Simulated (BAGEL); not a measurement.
**COF2 (carbonyl fluoride) at HF/3-21G (density fitting with cc-pvqz-jkfit)**

What is the vertical electron affinity of COF2 (carbonyl fluoride) at HF/3-21G (density fitting with cc-pvqz-jkfit)? 

The results are computed with BAGEL 1.2.2.

**What was measured.**

NIST CCCBDB quotes, for the gas: dipole moment 0.95 D.

How close the calculation comes is told below.

**1. The system as given**

COF2 has 4 atoms, charge 0, and is taken as a singlet. SMILES: `O=C(F)F`. The shape is that of a PBE0-D4/def2-TZVP optimisation.

Bond lengths: O1–C2 1.169 Å, C2–F3 1.309 Å, C2–F4 1.309 Å. Angles: O1–C2–F3 126.1°, O1–C2–F4 126.1°, F3–C2–F4 107.8°.

**2. The energy at HF/3-21G (density fitting with cc-pvqz-jkfit)**

File input.json:

```json
{ "bagel" : [

{
  "title" : "molecule",
  "basis" : "3-21g",
  "df_basis" : "cc-pvqz-jkfit",
  "angstrom" : true,
  "geometry" : [
    { "atom" : "O", "xyz" : [      -1.242660,      -0.157400,       0.153910 ] },
    { "atom" : "C", "xyz" : [      -0.091830,      -0.011630,       0.011370 ] },
    { "atom" : "F", "xyz" : [       0.845490,      -0.826670,       0.424670 ] },
    { "atom" : "F", "xyz" : [       0.488990,       0.995700,      -0.589960 ] }
  ]
},

{
  "title" : "hf"
},

{
  "title" : "print",
  "file" : "orbitals.molden",
  "orbitals" : true
}

]}
```

The run is started by

```console
$ BAGEL_NUM_THREADS=1 BAGEL input.json > input.out
```

The log of the run:

```text
* using 1 threads per process

  ===============================================================
  ===============================================================

  *** Geometry ***

  { "atom" : "O", "xyz" : [     -2.348287,     -0.297443,      0.290848 ] },
  { "atom" : "C", "xyz" : [     -0.173534,     -0.021978,      0.021486 ] },
  { "atom" : "F", "xyz" : [      1.597745,     -1.562180,      0.802510 ] },
  { "atom" : "F", "xyz" : [      0.924057,      1.881600,     -1.114863 ] },

  Number of auxiliary basis functions:      424

  Since a DF basis is specified, we compute 2- and 3-index integrals:
    o Being stored without compression. Storage requirement is 0.004 GB

  Number of basis functions:       36
  Number of electrons      :       32

    * METHOD: MOLECULE                             0.11

  *** RHF ***

  === Nuclear Repulsion ===
   120.1364229408

      * DIIS with orbital gradients will be used.

  === RHF iteration (3-21g) ===
      0       -309.69092879          0.04703091           0.02
      1       -309.81686287          0.03311590           0.02
      2       -309.90205557          0.00296174           0.02
      3       -309.90335164          0.00157257           0.02
      4       -309.90381431          0.00041978           0.02
      5       -309.90388944          0.00009684           0.02
      6       -309.90389321          0.00001632           0.02
      7       -309.90389327          0.00000432           0.02
      8       -309.90389328          0.00000220           0.02
      9       -309.90389328          0.00000026           0.02
     10       -309.90389328          0.00000007           0.02
     11       -309.90389328          0.00000002           0.02
     12       -309.90389328          0.00000001           0.02
    * SCF iteration converged.

    * Permanent dipole moment:
           (   -0.386157,    -0.048920,     0.047833) a.u.

    * METHOD: HF                                   0.27

    * METHOD: PRINT                                0.00

  ===============================================================
```

Run time: 0.57 s. Hardware: 1 thread of Arm Neoverse V2, shared host; peak memory 0.084 GiB.

**3. The doublet anion, same level**

File calc.json:

```json
{ "bagel": [

{
  "title": "molecule",
  "basis": "3-21g",
  "df_basis": "cc-pvqz-jkfit",
  "angstrom": "true",
  "geometry": [
    { "atom": "O", "xyz": [      -1.242660,      -0.157400,       0.153910 ] },
    { "atom": "C", "xyz": [      -0.091830,      -0.011630,       0.011370 ] },
    { "atom": "F", "xyz": [       0.845490,      -0.826670,       0.424670 ] },
    { "atom": "F", "xyz": [       0.488990,       0.995700,      -0.589960 ] }
  ]
},

{ "title": "uhf", "charge": -1, "nopen": 1 },

{ "title": "print", "file": "orbitals.molden", "orbitals": "true" }

]}
```

The run is started by

```console
$ BAGEL_NUM_THREADS=1 BAGEL calc.json > calc.out
```

The log of the run:

```text
* using 1 threads per process

  ===============================================================
  ===============================================================

  *** Geometry ***

  { "atom" : "O", "xyz" : [     -2.348287,     -0.297443,      0.290848 ] },
  { "atom" : "C", "xyz" : [     -0.173534,     -0.021978,      0.021486 ] },
  { "atom" : "F", "xyz" : [      1.597745,     -1.562180,      0.802510 ] },
  { "atom" : "F", "xyz" : [      0.924057,      1.881600,     -1.114863 ] },

  Number of auxiliary basis functions:      424

  Since a DF basis is specified, we compute 2- and 3-index integrals:
    o Being stored without compression. Storage requirement is 0.004 GB

  Number of basis functions:       36
  Number of electrons      :       32

    * METHOD: MOLECULE                             0.11

  *** Open-shell HF ***

  === Nuclear Repulsion ===
   120.1364229408

      * DIIS with orbital gradients will be used.

  === UHF iteration (3-21g) ===
      0       -309.61725222          0.07922735           0.03
      1       -309.73726366          0.04434891           0.04
      2       -309.76756483          0.02260080           0.04
      3       -309.77923935          0.00146638           0.03
      4       -309.77947444          0.00071073           0.04
      5       -309.77956367          0.00032159           0.04
      6       -309.77958977          0.00005487           0.03
      7       -309.77959085          0.00002039           0.04
      8       -309.77959117          0.00000803           0.03
      9       -309.77959122          0.00000202           0.03
     10       -309.77959123          0.00000094           0.04
     11       -309.77959123          0.00000039           0.03
     12       -309.77959123          0.00000018           0.03
     13       -309.77959123          0.00000004           0.04
     14       -309.77959123          0.00000002           0.03
     15       -309.77959123          0.00000001           0.03
    * SCF iteration converged.

    * S^2 (UHF) is 0.7595

    * Permanent dipole moment:
           (   -0.980397,    -0.124189,     0.121433) a.u.

    * METHOD: UHF                                  0.61

    * METHOD: PRINT                                0.00

  ===============================================================
```

Run time: 0.89 s. Hardware: 1 thread of Arm Neoverse V2, shared host; peak memory 0.084 GiB.

**4. What came out**

Level: HF/3-21G (density fitting with cc-pvqz-jkfit).

| quantity | value |
| --- | --- |
| singlet COF2: total energy | -309.90389 Eh |
| singlet COF2: dipole moment | 1.00 D |
| singlet COF2: HOMO energy | -14.98 eV |
| singlet COF2: LUMO energy | 4.33 eV |
| singlet COF2: HOMO–LUMO gap | 19.31 eV |
| doublet anion: total energy | -309.77959 Eh |
| doublet anion: ⟨S²⟩ | 0.759 |
| vertical electron affinity (to the doublet anion) | -3.382 eV |

What this shows: The anion lies 3.38 eV (326 kJ/mol) above the neutral: the electron isn't bound at this level, and such a value depends on the basis. Without diffuse functions anions come out too high. Hartree–Fock misses the correlation that binds many anions. At HF/3-21G: The measured dipole moment is 0.95 D (NIST CCCBDB); the computed value is 0.05 D (5 %) too high.
